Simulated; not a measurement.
**SiH₃ (doublet): the correlation ladder, aug-cc-pVDZ**

How much of the correlation energy of SiH₃ (doublet) does each wave-function method recover here?

Computed with an electronic-structure code, Gaussian basis. Level: aug-cc-pVDZ, core rule «outside noble gas», up to 5 orbitals frozen.

The runs, in order: UHF; CCSD(T) on ROHF; CCSD(T) on UHF; BCCD(T) on ROHF; CISD as a restricted active space (open shells left free, so some higher excitations enter); CCSDT(Q) on ROHF; CCSDT(Q) on UHF; CCSDTQ on ROHF; CASSCF and MRCISD+Q, 7 electrons in 7 orbitals; CASSCF and NEVPT2, 7 electrons in 7 orbitals.

7 further runs of the same task are left out: 3 for a known fault of the program, 1 that didn't finish, 3 set aside as unsound or not needed. Runs told in other sessions of the task aren't counted.

### Step 1. The system

The geometry is a PBE0/def2-TZVP stationary point (not a proven minimum) of the parent state, kept for this charge and spin.

4 atoms, charge 0, spin multiplicity 2.

Atoms are counted from 1 here; the program's logs count them from 0.

Bond lengths: Si1–H2 1.492 Å, Si1–H3 1.694 Å, Si1–H4 1.694 Å. Angles: H2–Si1–H3 105.3°, H2–Si1–H4 105.3°, H3–Si1–H4 30.1°.

In the tables R marks a restricted open-shell determinant and U an unrestricted one; 'valence' is the active space of 7 electrons in 7 orbitals; energies count from the table's Hartree-Fock row.

### Step 2. UHF

in.yaml reads:

```yaml
crystal:
  periodic: [false, false, false]
  atoms:
    - {symbol: Si, position_ang: [0.000000, 0.067650, -0.078712]}
    - {symbol: H, position_ang: [0.000000, -1.225497, -0.823444]}
    - {symbol: H, position_ang: [0.439321, -0.329762, 1.508342]}
    - {symbol: H, position_ang: [-0.439321, -0.329762, 1.508342]}
basis:
  gaussian: {orbitals: aug-cc-pVDZ}
magnetization: {spin_polarized: true, initial_magnetization: 1}
hamiltonian: {xc: hf}
output: {orbitals: {seedname: orbitals}}
```

Launch:

```console
$ dft run in.yaml --threads 1 --pin off --events-out ev --progress --plain --max-ram 4160MiB --backend cpu
```

Output:

```text
Functional definition: HF
  name "HF"
  cite "Fock, Z. Phys. 61, 126 (1930) doi:10.1007/BF01340294"
  parent pbe
  exchange = exact_x
  correlation = 0
626 factors; their error is unknown
mean field evaluation 1: about -7904.8650 eV, gradient 7.2e0 eV
mean field evaluation 2: about -7905.4577 eV, gradient 2.2e0 eV
mean field evaluation 4: about -7905.5460 eV, gradient 3.2e-1 eV
mean field evaluation 8: about -7905.8431 eV, gradient 1.7e-1 eV
mean field evaluation 16: about -7899.9453 eV, gradient 1.6e1 eV
mean field evaluation 32: about -7899.9436 eV, gradient 1.6e1 eV
mean field -7905.84395505 eV, -290.5344065748 hartree, gradient 2.1e-5 eV, S^2 0.779842; 0 other end points of the search recorded, 0 dependent functions left out
reference -7905.84395505 eV, -290.5344065748 hartree; 9, 8 occupied and 45, 46 virtual orbitals, 626 factors
Total energy: -7905.84395505 eV, -290.5344065748 hartree
```

Run time: 0.33 s. Hardware: 1 thread of AMD EPYC 7R13, shared host.

From the report: ⟨S²⟩ of the determinant 0.780 (pure doublet: 0.75).

### Step 3. CCSD(T) on ROHF

Edit in.yaml of step 2 so:

```diff
@@ -9,4 +9,4 @@
   gaussian: {orbitals: aug-cc-pVDZ}
-magnetization: {spin_polarized: true, initial_magnetization: 1}
-hamiltonian: {xc: hf}
-output: {orbitals: {seedname: orbitals}}
+magnetization: {spin_polarized: false, initial_magnetization: 1}
+correlation: {method: ccsd_t, electrons: outside_noble_gas}
+output: {forces: true}
```

The command is unchanged.

Output (excerpt; [...] marks lines left out):

```text
Functional definition: HF
  name "HF"
  cite "Fock, Z. Phys. 61, 126 (1930) doi:10.1007/BF01340294"
  parent pbe
[...]
531 factors; integrals over basis functions are off by at most 7.2e-4 eV
[...]
mean field -7905.73100931 eV, -290.5302558953 hartree, gradient 1.4e-6 eV, S^2 0.750000; 3 other end points of the search recorded, 0 dependent functions left out
[...]
determinant -7905.73100931 eV, -290.5302558953 hartree, with singles and doubles -7909.63782613 eV, -290.6738287651 hartree
determinant -7904.10142013 eV, -290.4703695974 hartree, with singles and doubles -7908.11670552 eV, -290.6179286137 hartree
5 core orbitals not correlated: weight in the atoms' cores, before any rotation towards them, 1.000 or more for the frozen orbitals, at most 0.000 for the correlated occupied ones
reference -7905.73100931 eV, -290.5302558953 hartree; 4, 3 occupied and 45, 46 virtual orbitals, 531 factors
second order -3.03527412 eV of doubles, -0.05404809 eV of singles
cycle   1  -3.87619046 eV  change   -1.5e-1 eV  update   1.8e-2
[...]
cycle  12  -3.88253824 eV  change   -8.8e-8 eV  update   3.9e-7
perturbative correction -0.10860783 eV, -0.0039912642 hartree
[...]
Total energy: -7909.72215539 eV, -290.6769278083 hartree
Atom 0 at     0.000000     0.067650    -0.078712 Å, force    -0.000000     2.342831    -1.398972 eV/Å
Atom 1 at     0.000000    -1.225497    -0.823444 Å, force     0.000000    -1.136745     0.571135 eV/Å
Atom 2 at     0.439321    -0.329762     1.508342 Å, force    -0.183922    -0.603043     0.413919 eV/Å
Atom 3 at    -0.439321    -0.329762     1.508342 Å, force     0.183922    -0.603043     0.413919 eV/Å
Dipole moment:     0.000000    -0.165077     0.250210 e Å
```

Wall time 3.9 s (1 thread of AMD EPYC 7R13, shared host).

From the report: correlation -3.9911 eV; T1 0.019; largest double amplitude 0.04.

### Step 4. CCSD(T) on UHF

Edit in.yaml of step 3 so:

```diff
@@ -9,3 +9,3 @@
   gaussian: {orbitals: aug-cc-pVDZ}
-magnetization: {spin_polarized: false, initial_magnetization: 1}
+magnetization: {spin_polarized: true, initial_magnetization: 1}
 correlation: {method: ccsd_t, electrons: outside_noble_gas}
```

The command is unchanged.

Output (excerpt; [...] marks lines left out):

```text
Functional definition: HF
  name "HF"
  cite "Fock, Z. Phys. 61, 126 (1930) doi:10.1007/BF01340294"
  parent pbe
[...]
531 factors; integrals over basis functions are off by at most 7.2e-4 eV
[...]
mean field -7905.84406842 eV, -290.5344107409 hartree, gradient 4.5e-6 eV, S^2 0.779842; 3 other end points of the search recorded, 0 dependent functions left out
determinant -7905.84406842 eV, -290.5344107409 hartree, with singles and doubles -7909.63484324 eV, -290.6737191461 hartree
determinant -7904.27905390 eV, -290.4768975180 hartree, with singles and doubles -7908.11209770 eV, -290.6177592794 hartree
5 core orbitals not correlated: weight in the atoms' cores, before any rotation towards them, 1.000 or more for the frozen orbitals, at most 0.000 for the correlated occupied ones
reference -7905.84406842 eV, -290.5344107409 hartree; 4, 3 occupied and 45, 46 virtual orbitals, 531 factors
second order -2.95252190 eV of doubles, -0.00000000 eV of singles
cycle   1  -3.76418271 eV  change   -1.5e-1 eV  update   2.0e-2
[...]
cycle  12  -3.77340401 eV  change   -4.0e-7 eV  update   6.2e-7
perturbative correction -0.10435883 eV, -0.0038351162 hartree
[...]
Total energy: -7909.72183126 eV, -290.6769158968 hartree
Atom 0 at     0.000000     0.067650    -0.078712 Å, force     0.000000     2.342146    -1.398651 eV/Å
Atom 1 at     0.000000    -1.225497    -0.823444 Å, force    -0.000000    -1.136212     0.571449 eV/Å
Atom 2 at     0.439321    -0.329762     1.508342 Å, force    -0.184553    -0.602967     0.413601 eV/Å
Atom 3 at    -0.439321    -0.329762     1.508342 Å, force     0.184553    -0.602967     0.413601 eV/Å
Dipole moment:    -0.000000    -0.165122     0.250248 e Å
```

Wall time 4.2 s (1 thread of AMD EPYC 7R13, shared host).

From the report: ⟨S²⟩ of the determinant 0.780 (pure doublet: 0.75); correlation -3.8778 eV; T1 0.020; largest double amplitude 0.04.

### Step 5. BCCD(T) on ROHF

Edit in.yaml of step 4 so:

```diff
@@ -9,4 +9,3 @@
   gaussian: {orbitals: aug-cc-pVDZ}
-magnetization: {spin_polarized: true, initial_magnetization: 1}
-correlation: {method: ccsd_t, electrons: outside_noble_gas}
-output: {forces: true}
+magnetization: {spin_polarized: false, initial_magnetization: 1}
+correlation: {method: bccd_t, electrons: outside_noble_gas}
```

Same command.

Output (excerpt; [...] marks lines left out):

```text
Functional definition: HF
  name "HF"
  cite "Fock, Z. Phys. 61, 126 (1930) doi:10.1007/BF01340294"
  parent pbe
[...]
531 factors; integrals over basis functions are off by at most 7.2e-4 eV
[...]
mean field -7905.73100931 eV, -290.5302558953 hartree, gradient 1.4e-6 eV, S^2 0.750000; 3 other end points of the search recorded, 0 dependent functions left out
[...]
determinant -7905.73100931 eV, -290.5302558953 hartree, with singles and doubles -7909.63782613 eV, -290.6738287651 hartree
determinant -7904.10142013 eV, -290.4703695974 hartree, with singles and doubles -7908.11670552 eV, -290.6179286137 hartree
5 core orbitals not correlated: weight in the atoms' cores, before any rotation towards them, 1.000 or more for the frozen orbitals, at most 0.000 for the correlated occupied ones
reference -7905.73100931 eV, -290.5302558953 hartree; 4, 3 occupied and 45, 46 virtual orbitals, 531 factors
second order -3.03527412 eV of doubles, -0.05404809 eV of singles
cycle   1  -3.87890180 eV  change   -1.5e-1 eV  update   1.8e-2
[...]
cycle  10  -3.88183433 eV  change   -8.0e-8 eV  update   3.9e-6
perturbative correction -0.10926225 eV, -0.0040153136 hartree
Total energy: -7909.72210590 eV, -290.6769259896 hartree
```

It took 2.1 s on 1 thread of AMD EPYC 7R13, shared host.

From the report: correlation -3.9911 eV; largest double amplitude 0.04.

### Step 6. CISD as a restricted active space (open shells left free, so some higher excitations enter)

Edit in.yaml of step 5 so:

```diff
@@ -10,2 +10,2 @@
 magnetization: {spin_polarized: false, initial_magnetization: 1}
-correlation: {method: bccd_t, electrons: outside_noble_gas}
+correlation: {active_space: {ras: {orbitals: [3, 1, 45], electrons: 7, max_holes: 2, max_particles: 2}, fixed_orbitals: true}}
```

Launched as before.

Output:

```text
Functional definition: HF
  name "HF"
  cite "Fock, Z. Phys. 61, 126 (1930) doi:10.1007/BF01340294"
  parent pbe
  exchange = exact_x
  correlation = 0
531 factors; integrals over basis functions are off by at most 7.2e-4 eV
mean field evaluation 1: about -7905.1435 eV, gradient 9.4e0 eV
mean field evaluation 2: about -7905.1435 eV, gradient 9.4e0 eV
mean field evaluation 4: about -7905.7262 eV, gradient 7.4e-1 eV
mean field evaluation 8: about -7905.7310 eV, gradient 4.4e-4 eV
mean field evaluation 16: about -7905.5035 eV, gradient 2.1e0 eV
mean field -7905.73100931 eV, -290.5302558953 hartree, gradient 1.4e-6 eV, S^2 0.750000; 2 other end points of the search recorded, 0 dependent functions left out
reference -7905.73100931 eV, -290.5302558953 hartree; 9, 8 occupied and 45, 46 virtual orbitals, 531 factors
state -7909.42465127 eV, -290.6659947336 hartree
Total energy: -7909.42465127 eV, -290.6659947336 hartree
```

Wall time 1.4 s (1 thread of AMD EPYC 7R13, shared host).

From the report: 25,344 determinants.

### Step 7. CCSDT(Q) on ROHF

Edit in.yaml of step 6 so:

```diff
@@ -10,2 +10,2 @@
 magnetization: {spin_polarized: false, initial_magnetization: 1}
-correlation: {active_space: {ras: {orbitals: [3, 1, 45], electrons: 7, max_holes: 2, max_particles: 2}, fixed_orbitals: true}}
+correlation: {method: ccsdt_q, electrons: outside_noble_gas}
```

The command is unchanged.

Output (excerpt; [...] marks lines left out):

```text
Functional definition: HF
  name "HF"
  cite "Fock, Z. Phys. 61, 126 (1930) doi:10.1007/BF01340294"
  parent pbe
[...]
925 factors; integrals over basis functions are off by at most 1.6e-7 eV
[...]
mean field -7905.73102125 eV, -290.5302563341 hartree, gradient 1.4e-6 eV, S^2 0.750000; 3 other end points of the search recorded, 0 dependent functions left out
[...]
determinant -7905.73102125 eV, -290.5302563341 hartree, with singles and doubles -7909.63783939 eV, -290.6738292524 hartree
determinant -7904.10143091 eV, -290.4703699936 hartree, with singles and doubles -7908.11671592 eV, -290.6179289961 hartree
5 core orbitals not correlated: weight in the atoms' cores, before any rotation towards them, 1.000 or more for the frozen orbitals, at most 0.000 for the correlated occupied ones
reference -7905.73102125 eV, -290.5302563341 hartree; 4, 3 occupied and 45, 46 virtual orbitals, 925 factors
second order -3.03528110 eV of doubles, -0.05404813 eV of singles
cycle   1  -3.66611750 eV  change   -5.8e-1 eV  update   6.8e-2
[...]
cycle  16  -4.01676035 eV  change   -1.6e-7 eV  update   5.3e-7
perturbative correction -0.00404055 eV, -0.0001484876 hartree
Total energy: -7909.75182215 eV, -290.6780180418 hartree
```

Wall time 22 s (1 thread of AMD EPYC 7R13, shared host); peak memory 0.41 GiB.

From the report: correlation -4.0208 eV; T1 0.019; largest double amplitude 0.05.

[end of part 1 of 2]
